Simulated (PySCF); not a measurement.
# H2S (SMILES S): levels of theory compared

We compute a comparison of 4 runs (B3LYP/SBKJC, MP2/SBKJC, UMP2/SBKJC, UCCSD(T)/SBKJC) of H2S. 

Program for the calculation: PySCF 2.14.0.

8 further runs of the same task are left out: 8 set aside as unsound or not needed.

**What is known from experiment.**

For the gas, Raman spectroscopy puts the symmetric stretch ν₁ at 2602 cm⁻¹ at room temperature, in a natural fluid inclusion that also holds CH₄, CO₂ and N₂ [3]. Infrared absorption of H₂S diluted in SF₆ has its characteristic peak at 2625 cm⁻¹ [2]. The first is assigned to ν₁ but lies roughly 10 cm⁻¹ below the value of the isolated molecule, as expected for a dense gas mixture. The second is a maximum within the rotational structure, not a band origin, and does not separate the symmetric from the antisymmetric stretch.

In ice at 10 K, H₂S formed from SO₂ and H atoms absorbs at 2559 cm⁻¹ [1]. A small band at 1860 cm⁻¹ in the deuterium experiment is assigned to the D–S stretch of solid D₂S [1]. Both belong to molecules with neighbours, which lower the stretching frequency, so the gas values suit a free-molecule calculation better. Harmonic S–H frequencies should be expected roughly 4% above the measured fundamentals.

Photofragment excitation of jet-cooled H₂S in argon gives a single rovibronic line, 0₀₀–1₁₀ (upper–lower), at 71877.7 cm⁻¹, and a feature dominated by 1₁₀–0₀₀ at 71916.5 cm⁻¹ [4]. The rotationless band origin lies between them. These lines test energy differences between specific levels, not a vertical excitation energy.

Sources

[1] "Chemical pathways of SO2 with hydrogen atoms on interstellar ice analogues" (2024, arXiv:2411.09129)
[2] "Electrochemical and Infrared Absorption Spectroscopy Detection of SF6 Decomposition Products" (2017, doi:10.3390/s17112627)
[3] "Phase transitions in natural C-O-H-N-S fluid inclusions - implications for gas mixtures and the behavior of solid H2S at low temperatures" (2021, doi:10.1038/s41467-021-27269-6)
[4] "Rotational and nuclear-spin level dependent photodissociation dynamics of H2S" (2021, doi:10.1038/s41467-021-24782-6)

The runs below aren't set against these values.

## (1) The structure to begin with

The species is H2S (3 atoms), meant as a singlet with charge 0. As SMILES, `S`. The S1–H3 distance was set to 2.012 Å, away from the relaxed value. At this shape a bond of the SMILES string is far longer than usual.

Bond lengths: S1–H2 1.341 Å. A long bond or contact: S1–H3 2.012 Å.

## (2) A single-point energy at B3LYP/SBKJC (core potential) (run 1)

The input, calc.py:

```python
from pyscf import gto, dft

mol = gto.M(
    atom='S 1.039950 -0.062350 0.569000; H 0.642350 1.215950 0.487500; H -0.593400 -0.717100 -0.406300',
    verbose=4,
    ecp={'S': 'sbkjc'},
    max_memory=1860,
    basis='sbkjc',
    charge=0,
)

calc0 = dft.RKS(mol, xc='b3lyp')
calc0.conv_tol = 1e-10
calc0.grids.level = 5
calc0.kernel()
if not calc0.converged:
    calc0 = calc0.newton().run(calc0.mo_coeff, calc0.mo_occ)

energy = calc0.e_tot
print('E = %.10f Eh' % energy)
```

Started as:

```bash
$ OMP_NUM_THREADS=1 python calc.py
```

Output:

```text
PySCF version 2.14.0

[... 67 lines left out ...]
converged SCF energy = -11.2432664745486
E = -11.2432664745 Eh
```

Run time: 1.3 s. Hardware: 1 thread of Arm Neoverse V1, shared host; peak memory 0.15 GiB.

## (3) The energy at MP2/SBKJC (core potential) (run 2)

The input, mol.xyz:

```xyz
3

S      1.039950    -0.062350     0.569000
H      0.642350     1.215950     0.487500
H     -0.593400    -0.717100    -0.406300
```

The input, job.py:

```python
from pyscf import gto, scf, mp

molecule = gto.M(
    atom='mol.xyz',
    spin=0,
    basis='sbkjc',
    verbose=3,
    ecp={'S': 'sbkjc'},
    max_memory=1860,
)

mf = scf.RHF(molecule)
mf.conv_tol = 1e-10
mf.kernel()
if not mf.converged:
    mf = mf.newton().run(mf.mo_coeff, mf.mo_occ)

pt = mp.MP2(mf).run()
energy = pt.e_tot
print('E = %.10f Eh' % energy)
```

Started as:

```bash
$ OMP_NUM_THREADS=1 python job.py
```

Output:

```text
converged SCF energy = -10.9696245790343
E(RMP2) = -11.033734885612  E_corr = -0.0641103065777108
E(SCS-RMP2) = -11.0406882137509  E_corr = -0.0710636347166006
E = -11.0337348856 Eh
```

It took 0.68 s on 1 thread of Arm Neoverse V1, shared host; peak memory 0.12 GiB.

Run 3 isn't shown in full; the table further down has it.

## (4) A single-point energy at UCCSD(T)/SBKJC (core potential) (run 4)

The input, run.py:

```python
from pyscf import gto, cc

mol = gto.M(
    atom='''
S        1.039950      -0.062350       0.569000
H        0.642350       1.215950       0.487500
H       -0.593400      -0.717100      -0.406300
''',
    ecp={'S': 'sbkjc'},
    basis='sbkjc',
    verbose=3,
    max_memory=1860,
)

mf = mol.UHF()
mf.conv_tol = 1e-10
mf.kernel()
if not mf.converged:
    mf = mf.newton().run(mf.mo_coeff, mf.mo_occ)
for _ in range(3):
    mo, _, stable, _ = mf.stability(return_status=True)
    if stable:
        break
    mf.kernel(mf.make_rdm1(mo, mf.mo_occ))

mycc = cc.CCSD(mf)
mycc.kernel()
e_t = mycc.ccsd_t()
e_final = mycc.e_tot + e_t
print('E(%s) = %.9f' % ('CCSD(T)', e_final))
```

Started as:

```bash
$ OMP_NUM_THREADS=1 python run.py
```

Output:

```text
converged SCF energy = -10.9696245790316  <S^2> = 3.226841e-11  2S+1 = 1
<class 'pyscf.scf.uhf.UHF'> wavefunction has an internal instability
converged SCF energy = -10.9828647592732  <S^2> = 0.5199391  2S+1 = 1.7549235
<class 'pyscf.scf.uhf.UHF'> wavefunction is stable in the internal stability analysis
E(UCCSD) = -11.05998059521035  E_corr = -0.07711583593711969
UCCSD(T) correction = -0.00102049690966928
E(CCSD(T)) = -11.061001092
```

Run time: 0.93 s. Hardware: 1 thread of Arm Neoverse V1, shared host; peak memory 0.12 GiB.

## (5) All runs side by side

| run | level | integration grid | frozen core orbitals | energy (Eh) | dipole moment (D) of the reference | HOMO energy (eV) | LUMO energy (eV) | wall time |
| --- | --- | --- | --- | --- | --- | --- | --- | --- |
| 1 | B3LYP/SBKJC (core potential) | 5 | – | -11.243266 | 1.74 | -7.25 | -3.19 | 1.3 s |
| 2 | MP2/SBKJC (core potential) | – | 0 | -11.033735 | 1.83 | -10.65 | 0.53 | 0.68 s |
| 3 | UMP2/SBKJC (core potential) | – | 0 | -11.023159 | 1.63 | -10.32 | 0.80 | 0.78 s |
| 4 | UCCSD(T)/SBKJC (core potential) | – | 0 | -11.061001 | 1.63 | -10.32 | 0.80 | 0.93 s |

## (6) What came out

| quantity | value |
| --- | --- |
| run 4: total energy | -11.06100 Eh |
| run 4: dipole moment (Hartree–Fock density) | 1.63 D |
| run 4: HOMO energy (Hartree–Fock orbitals) | -10.32 eV |
| run 4: LUMO energy (Hartree–Fock orbitals) | 0.80 eV |
| run 4: HOMO–LUMO gap (Hartree–Fock orbitals) | 11.13 eV |
| run 4: correlation energy | -78.1 mEh |
| run 4: (T) correction | -1.02 mEh |
| run 4: ⟨S²⟩ of the reference determinant | 0.520 |
| run 4: T1 diagnostic | 0.099 |

Spin contamination of the reference: run 3 ⟨S²⟩ = 0.52, run 4 ⟨S²⟩ = 0.52. All runs together took 3.7 s, the longest 1.3 s.
